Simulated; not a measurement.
# CHBSi+ (doublet): inputs that go wrong

2 inputs are run for CHBSi+ (doublet) as typed; the log has to tell whether the result can be used and what must change.

The runs use an electronic-structure code, Gaussian basis; the settings change from run to run.

18 further runs of the same task are left out: 5 that didn't finish, 13 set aside as unsound or not needed.

## Step 1: What is computed

The geometry is a PBE0/def2-TZVP stationary point (not a proven minimum) of the parent state, kept for this charge and spin.

4 atoms, charge 1, spin multiplicity 2.

Atoms are counted from 1 here; the program's logs count them from 0.

Bond lengths: C1–B2 1.396 Å, B2–Si3 1.912 Å, Si3–H4 1.520 Å. Angles: C1–B2–Si3 172.2°, B2–Si3–H4 92.7°.

## Step 2: Try 1

The input, in.yaml:

```yaml
crystal:
  periodic: [false, false, false]
  atoms:
    - {symbol: C, position_ang: [0.000000, 0.013962, 2.143144]}
    - {symbol: B, position_ang: [0.000000, 0.080821, 0.748773]}
    - {symbol: Si, position_ang: [0.000000, -0.087981, -1.155894]}
    - {symbol: H, position_ang: [0.000000, 1.418282, -1.360996]}
basis:
  gaussian: {orbitals: cc-pVDZ}
total_charge: 1
magnetization: {spin_polarized: false, initial_magnetization: 7}
correlation: {method: mp2, electrons: outside_noble_gas}
output: {forces: true}
```

Command:

```sh
$ dft run in.yaml --threads 1 --pin off --events-out ev --progress --plain --max-ram 2393MiB
```

The program printed:

```text
Functional definition: HF
  name "HF"
  cite "Fock, Z. Phys. 61, 126 (1930) doi:10.1007/BF01340294"
  parent pbe
  exchange = exact_x
  correlation = 0
494 factors; integrals over basis functions are off by at most 1.3e-3 eV
mean field evaluation 1: about -9558.2312 eV, gradient 1.5e1 eV
mean field evaluation 2: about -9558.2370 eV, gradient 1.5e1 eV
mean field evaluation 4: about -9560.5075 eV, gradient 2.9e0 eV
mean field evaluation 8: about -9560.6194 eV, gradient 1.3e-1 eV
mean field evaluation 16: about -9560.5145 eV, gradient 1.7e0 eV
mean field evaluation 32: about -9559.5812 eV, gradient 2.6e-3 eV
mean field -9560.62025487 eV, -351.3463139454 hartree, gradient 2.8e-6 eV, S^2 15.750000; 6 other end points of the search recorded, 0 dependent functions left out
mean field evaluation 64: about -9559.7931 eV, gradient 9.3e-2 eV
7 core orbitals not correlated: weight in the atoms' cores, before any rotation towards them, 1.000 or more for the frozen orbitals, at most 0.000 for the correlated occupied ones
reference -9560.62025487 eV, -351.3463139454 hartree; 9, 2 occupied and 35, 42 virtual orbitals, 494 factors
second order -3.91848419 eV of doubles, -0.13365529 eV of singles
the calculation of the forces begins
Total energy: -9564.67239436 eV, -351.4952273249 hartree
Atom 0 at     0.000000     0.013962     2.143144 Å, force     0.000000    -0.597812     6.471032 eV/Å
Atom 1 at     0.000000     0.080821     0.748773 Å, force    -0.000000     0.791824    -4.882187 eV/Å
Atom 2 at     0.000000    -0.087981    -1.155894 Å, force     0.000000    -2.901452    -1.021285 eV/Å
Atom 3 at     0.000000     1.418282    -1.360996 Å, force     0.000000     2.707439    -0.567561 eV/Å
Dipole moment:    -0.000000     0.134864    -0.369992 e Å
```

It took 1.4 s on 1 thread of Arm Neoverse V2, shared host.

What is wrong: The run converged, which proves nothing about the input. Far too many unpaired electrons are asked for. Its energy belongs to the state of multiplicity 8, not to the doublet that was meant. Cure: set initial_magnetization to that of the wanted state.

## Step 3: Try 2

The input, in.yaml:

```yaml
crystal:
  periodic: [false, false, false]
  atoms:
    - {symbol: C, position_ang: [0.000000, 0.013962, 2.143144]}
    - {symbol: B, position_ang: [0.000000, 0.080821, 0.748773]}
    - {symbol: Si, position_ang: [0.000000, -0.087981, -1.155894]}
    - {symbol: H, position_ang: [0.000000, 1.418282, -1.360996]}
basis:
  gaussian: {orbitals: 6-31G}
total_charge: 1
magnetization: {spin_polarized: false, initial_magnetization: 1}
hamiltonian: {pseudopotentials: {relativity: none}}
correlation: {method: ccsd_t, frozen_orbitals: {C: 9}}
output: {forces: true}
```

Launched as before.

The program printed:

```text
Functional definition: HF
  name "HF"
  cite "Fock, Z. Phys. 61, 126 (1930) doi:10.1007/BF01340294"
  parent pbe
  exchange = exact_x
  correlation = 0
Error: "frozen_orbitals" has no count for B
```

Run time: 0.03 s. Hardware: 1 thread of Arm Neoverse V2, shared host.

**Diagnosis.** The run was refused. The frozen-orbital counts are incomplete or too large. Cure: leave frozen_orbitals out, or give each element a count that its core has.

## Step 4: Summary

| try | level | ended | cause | time |
| --- | --- | --- | --- | --- |
| 1 | MP2 on ROHF/cc-pVDZ | converged | far too many unpaired electrons are asked for | 1.4 s |
| 2 | CCSD(T) on ROHF/6-31G | refused | the frozen-orbital counts are incomplete or too large | 0.03 s |

1 converged, 1 refused. The input that converges on a wrong geometry or spin is the dangerous one: no error points at it, so geometry and ⟨S²⟩ have to be checked.
